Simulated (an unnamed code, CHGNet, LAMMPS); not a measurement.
How well does each level of theory give the surface energy (computed: mean of the (100), (110) and (111) faces) of fcc Rh?

Reference value: 2.7 J/m² (measured, 0 K, liquid surface tension extrapolated to 0 K by a phenomenological method; average over faces, sources range from 2.60 to 2.70; as tabulated in Patra et al. (2017), arXiv:1702.08515).

| level (code) | value (J/m²) | difference (%) |
|---|---|---|
| Morse jacobson2022 (LAMMPS) | 4.97 | +84 |
| CHGNet 0.3.0 (CHGNet) | 1.74 | -36 |
| CHGNet-r²SCAN (CHGNet) | 1.62 | -40 |
| PBE (unnamed code) | 2.29 | -15.2 |
| PBEsol (unnamed code) | 2.72 | +0.7 |

Closest of these to the reference: PBEsol (+0.7 %). Farthest off: Morse jacobson2022 (+84 %). Within 30 %: PBE, PBEsol.

Computed faces are unreconstructed. Each level is taken at its own relaxed cell. The unnamed code's density-functional and Hartree–Fock values are scalar-relativistic unless marked +SOC, with PAW data made under PBE.

Empirical potentials (Morse jacobson2022) are fitted to chosen data, which need not cover the solid at hand: agreement can be built in, and what lay outside the fit can be far off. Machine-learned potentials (CHGNet 0.3.0, CHGNet-r²SCAN) are trained on DFT data, which may include these solids.

Differences are worked out from the printed values.

The unnamed code is a quantum-chemistry and plane-wave program.
